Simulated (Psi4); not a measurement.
# NF3 (nitrogen trifluoride): M06-2X/cc-pVTZ

Aim: the vertical ionisation energy of NF3 (nitrogen trifluoride) at M06-2X/cc-pVTZ, from 2 runs. 

Program for the calculation: Psi4 1.11.

**Experimental background.**

From NIST CCCBDB, for the gas: dipole moment 0.23 D.

The results are compared with them further down.

## (1) The molecule

The species is NF3 (4 atoms), meant as a singlet with charge 0. As SMILES, `FN(F)F`. The shape is that of a PBE0-D4/def2-TZVP optimisation.

Bond lengths: F1–N2 1.360 Å, N2–F3 1.360 Å, N2–F4 1.360 Å. Angles: F1–N2–F3 102.1°, F1–N2–F4 102.1°, F3–N2–F4 102.1°.

## (2) Energy and gradient at M06-2X/cc-pVTZ

run_ase.py

```python
import numpy as np
from ase.calculators.psi4 import Psi4
from ase import Atoms

mol = Atoms(['F', 'N', 'F', 'F'], positions=[
    [0.614010, 0.000340, 1.066930],
    [0.353420, -0.074150, -0.266250],
    [-0.636280, -1.006490, -0.312240],
    [-0.331150, 1.080310, -0.488440],
])
calc = Psi4(atoms=mol, method='m06-2x', basis='cc-pVTZ', memory='2200MB', num_threads=1, charge=0, multiplicity=1, label='f3n')
calc.psi4.set_options({'puream': True, 'e_convergence': 1e-09, 'd_convergence': 1e-08, 'scf_type': 'pk', 'dft_radial_points': 99, 'dft_spherical_points': 590})
mol.calc = calc

forces = mol.get_forces()
print(f'energy: {mol.get_potential_energy():.6f} eV')
print('forces / eV A^-1')
print(np.round(forces, 5))
```

Run with:

```sh
$ python run_ase.py
```

f3n.dat:

```text
[...]
  Running in c1 symmetry.
[...]
  Nuclear repulsion =  134.276059580442933
[...]
  Multiplicity = 1
[...]
  Nalpha       = 17
  Nbeta        = 17
[...]
    Number of basis functions: 120
[...]
   @RKS iter   1:  -354.00191260903284   -2.94598e-01   4.71642e-03 ADIIS/DIIS
[...]
   @RKS iter  11:  -354.10389657836220   -8.24230e-12   4.17425e-09 DIIS
[...]
    Orbital Energies [Eh]
    ---------------------
    Doubly Occupied:
       1A    -25.324497     2A    -25.324488     3A    -25.324469
       4A    -15.061378     5A     -1.539122     6A     -1.402944
       7A     -1.402935     8A     -0.946641     9A     -0.734019
      10A     -0.734017    11A     -0.701859    12A     -0.604962
      13A     -0.604960    14A     -0.555335    15A     -0.555332
      16A     -0.543285    17A     -0.441380
[...]
  @RKS Final Energy:  -354.10389657836220
   => Energetics <=
    Nuclear Repulsion Energy =            134.2760595804429329
    One-Electron Energy =                -758.0432510581849783
    Two-Electron Energy =                 287.9318353771285501
    DFT Exchange-Correlation Energy =     -18.2685404777487115
    Empirical Dispersion Energy =           0.0000000000000000
    VV10 Nonlocal Energy =                  0.0000000000000000
    Total Energy =                       -354.1038965783621961
[...]
 Multipole Moments:
 ------------------------------------------------------------------------------------
     Multipole            Electronic (a.u.)      Nuclear  (a.u.)        Total (a.u.)
 ------------------------------------------------------------------------------------
 L = 1.  Multiply by 2.5417464519 to convert [e a0] to [Debye]
 Dipole X            :         -0.2004259            0.2619290            0.0615031
 Dipole Y            :          0.0421095           -0.0549564           -0.0128469
 Dipole Z            :          0.1509859           -0.1973249           -0.0463390
 Magnitude           :                                                    0.0780703
[...]
  -Total Gradient:
     Atom            X                  Y                   Z
    ------   -----------------  -----------------  -----------------
       1        0.002061945691     0.000086699645     0.004469610851
       2        0.002492174701    -0.000510125437    -0.001872333760
       3       -0.002873063828    -0.003901881802    -0.000975256894
       4       -0.001671093743     0.004341106128    -0.001666306525
[...]
```

On the terminal:

```text
energy: -9635.657823 eV
forces / eV A^-1
[[-0.10603 -0.00446 -0.22984]
 [-0.12815  0.02623  0.09628]
 [ 0.14774  0.20064  0.05015]
 [ 0.08593 -0.22323  0.08568]]
```

Wall time 32 s (1 thread of Intel Xeon 6975P-C (Granite Rapids), shared host); peak memory 0.8 GiB.

## (3) The doublet cation

input.json

```json
{
 "schema_name": "qcschema_input",
 "schema_version": 1,
 "molecule": {
  "schema_name": "qcschema_molecule",
  "schema_version": 2,
  "symbols": ["F", "N", "F", "F"],
  "geometry": [1.16031074, 0.00064251, 2.01620549, 0.66786701, -0.14012319, -0.50313958, -1.20239494, -1.90199045, -0.59004809, -0.62578281, 2.04149003, -0.92301783],
  "molecular_charge": 1,
  "molecular_multiplicity": 2,
  "fix_symmetry": "c1"
 },
 "driver": "gradient",
 "model": {
  "method": "m06-2x",
  "basis": "cc-pVTZ"
 },
 "keywords": {
  "reference": "uks",
  "puream": true,
  "e_convergence": 1e-09,
  "d_convergence": 1e-08,
  "scf_type": "pk",
  "dft_radial_points": 99,
  "dft_spherical_points": 590,
  "maxiter": 100
 }
}
```

Run with:

```sh
$ psi4 --qcschema input.json -n 1 --memory 2200MB
```

stdout:

```text
[...]
  Running in c1 symmetry.
[...]
  Nuclear repulsion =  134.276059561418833
[...]
  Multiplicity = 2
[...]
  Nalpha       = 17
  Nbeta        = 16
[...]
    Number of basis functions: 120
[...]
   @UKS iter   1:  -353.36335719222393    3.43957e-01   6.39196e-03 DIIS/ADIIS
[...]
   @UKS iter  13:  -353.59850496702211   -3.87672e-11   6.75268e-09 DIIS
[...]
   @S^2 Observed:                7.601105027E-01
[...]
    Orbital Energies [Eh]
    ---------------------
    Alpha Occupied:
       1A    -25.697020     2A    -25.697016     3A    -25.696996
       4A    -15.498140     5A     -1.898032     6A     -1.756189
       7A     -1.756181     8A     -1.315642     9A     -1.088923
      10A     -1.088921    11A     -1.076617    12A     -0.951452
      13A     -0.951449    14A     -0.896149    15A     -0.896147
      16A     -0.884513    17A     -0.849646
    Alpha Virtual:
      18A     -0.288123    19A     -0.288113    20A     -0.247392
      21A      0.149979    22A      0.149983    23A      0.159786
      24A      0.212412    25A      0.443474    26A      0.443479
[...]
  @UKS Final Energy:  -353.59850496702211
   => Energetics <=
    Nuclear Repulsion Energy =            134.2760595614188333
    One-Electron Energy =                -746.0286073250072150
    Two-Electron Energy =                 276.1746487300162016
    DFT Exchange-Correlation Energy =     -18.0206059334499500
    Empirical Dispersion Energy =           0.0000000000000000
    VV10 Nonlocal Energy =                  0.0000000000000000
    Total Energy =                       -353.5985049670221088
[...]
 Multipole Moments:
 ------------------------------------------------------------------------------------
     Multipole            Electronic (a.u.)      Nuclear  (a.u.)        Total (a.u.)
 ------------------------------------------------------------------------------------
 L = 1.  Multiply by 2.5417464519 to convert [e a0] to [Debye]
 Dipole X            :          0.0911139            0.2619290            0.3530429
 Dipole Y            :         -0.0190932           -0.0549564           -0.0740496
 Dipole Z            :         -0.0686213           -0.1973249           -0.2659462
 Magnitude           :                                                    0.4481629
[...]
  -Total Gradient:
     Atom            X                  Y                   Z
    ------   -----------------  -----------------  -----------------
       1       -0.028841967588     0.009006648132     0.056578662838
       2        0.136540366163    -0.028646602732    -0.102863880379
       3       -0.057337537350    -0.013960985669     0.025131623611
       4       -0.050373927347     0.033607726262     0.021117452543
[...]
```

The result, in JSON:

```text
{
 "driver": "gradient",
 "model": {
  "method": "m06-2x",
  "basis": "cc-pVTZ"
 },
 "success": true,
 "return_result": [-0.028841967588417436, 0.009006648132095244, 0.0565786628379934, 0.13654036616266946, -0.028646602731812576, -0.1028638803785597, -0.05733753735038247, -0.013960985668957343, 0.025131623610966936, -0.050373927347409364, 0.03360772626164357, 0.021117452542524402],
 "properties": {
  "calcinfo_nbasis": 120,
  "calcinfo_nmo": 120,
  "calcinfo_nalpha": 17,
  "calcinfo_nbeta": 16,
  "calcinfo_natom": 4,
  "nuclear_repulsion_energy": 134.27605956141883,
  "return_energy": -353.5985049670221,
  "return_gradient": [-0.028841967588417436, 0.009006648132095244, 0.0565786628379934, 0.13654036616266946, -0.028646602731812576, -0.1028638803785597, -0.05733753735038247, -0.013960985668957343, 0.025131623610966936, -0.050373927347409364, 0.03360772626164357, 0.021117452542524402],
  "scf_one_electron_energy": -746.0286073250072,
  "scf_two_electron_energy": 276.1746487300162,
  "scf_xc_energy": -18.02060593344995,
  "scf_dipole_moment": [0.35304288160821706, -0.07404958275213164, -0.26594624912224485],
  "scf_total_energy": -353.5985049670221,
  "scf_total_gradient": [-0.028841967588417436, 0.009006648132095244, 0.0565786628379934, 0.13654036616266946, -0.028646602731812576, -0.1028638803785597, -0.05733753735038247, -0.013960985668957343, 0.025131623610966936, -0.050373927347409364, 0.03360772626164357, 0.021117452542524402],
  "scf_iterations": 13
 }
}
```

It took 45 s on 1 thread of Intel Xeon 6975P-C (Granite Rapids), shared host; peak memory 0.79 GiB.

## (4) Summary of results

Level: M06-2X/cc-pVTZ.

```
                                          quantity          value
                         singlet NF3: total energy  -354.10390 Eh
                        singlet NF3: dipole moment         0.20 D
                          singlet NF3: HOMO energy      -12.01 eV
                          singlet NF3: LUMO energy        2.41 eV
                        singlet NF3: HOMO–LUMO gap       14.42 eV
             singlet NF3: largest force on an atom     0.254 eV/Å
                      doublet cation: total energy  -353.59850 Eh
doublet cation: HOMO energy (highest over α and β)      -23.12 eV
 doublet cation: LUMO energy (lowest over α and β)      -15.57 eV
                              doublet cation: ⟨S²⟩          0.760
          doublet cation: largest force on an atom     8.913 eV/Å
vertical ionisation energy (to the doublet cation)      13.752 eV
```

Removing an electron at fixed nuclei costs 13.75 eV (317 kcal/mol). The largest force (singlet NF3) is 0.25 eV/Å: the shape isn't a stationary point for this species at this level. The negative HOMO energy of the first species, 12.01 eV, lies 1.74 eV below that difference. At M06-2X/cc-pVTZ: The measured dipole moment is 0.23 D (NIST CCCBDB); the computed value is 0.03 D (14 %) too low.
